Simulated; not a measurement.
Ge:
```cif
data_Ge8
_chemical_formula_sum 'Ge8'
_space_group_name_H-M_alt 'Fd-3m :1'
_space_group_IT_number 227
_space_group_name_Hall 'F 4d 2 3 -1d'
_cell_length_a 5.67548
_cell_length_b 5.67548
_cell_length_c 5.67548
_cell_angle_alpha 90.000
_cell_angle_beta 90.000
_cell_angle_gamma 90.000
loop_
_atom_site_label
_atom_site_type_symbol
_atom_site_symmetry_multiplicity
_atom_site_Wyckoff_symbol
_atom_site_fract_x
_atom_site_fract_y
_atom_site_fract_z
_atom_site_occupancy
Ge1 Ge 8 b 0.50000 0.50000 0.50000 1
```
(The calculation used a cell of 2 atoms; values per cell refer to that cell.)

Relaxed with PBEsol. PBEsol in a plane-wave PAW code gives no gap.

**Question.** What gap does HSE06 give on the same cell (PAW)?

**Answer.** 0.77 eV. The hybrid was solved on a coarser mesh and at special points; its gap is the smallest among all of these. On such a mesh it can open a false gap in a semimetal.

```csv
k,v1 PBEsol,c1 PBEsol,v1 HSE06,c1 HSE06
Γ,0.00,0.00,0.00,0.77
X,-3.05,0.67,[?],[?]
L,-1.39,0.09,-1.51,0.77
W,-3.89,4.24,[?],[?]
K,-2.62,1.08,[?],[?]
```

**Question.** Top valence (v1) and lowest conduction level (c1) in eV from each method's valence maximum (which need not be a listed point): supply the withheld HSE06 values.

**Answer.** 
- K, v1 HSE06: -2.84
- K, c1 HSE06: 1.72
- X, v1 HSE06: -3.32
- X, c1 HSE06: 1.27
- W, v1 HSE06: -4.19
- W, c1 HSE06: 5.17

Cost on shared cores: the PBEsol run (SCF on a 12×12×12 mesh, then bands and DOS) roughly 9 core-seconds, the HSE06 run (SCF on 6×6×6, then a few points) around 60 core-seconds (rough); the tasks are unlike.

Symmetry was held in the PBEsol relaxation; of distortions, only those at the zone centre were tested. The measured gap is 0.79 eV (static lattice; measured zero-point renormalisation of 52 meV added back; as given in Anna Miglio, Véronique Brousseau-Couture, Emile Godbout et al., npj Computational Materials (2020), arXiv:2011.12765), which this level misses. Scalar-relativistic: spin–orbit coupling is off unless named, which matters more the heavier the elements.

Potentials: the earlier of the program's two PAW sets. The files were generated under PBE; for other functionals the program regenerates the frozen cores, and for LDA and PBEsol the local potential too.
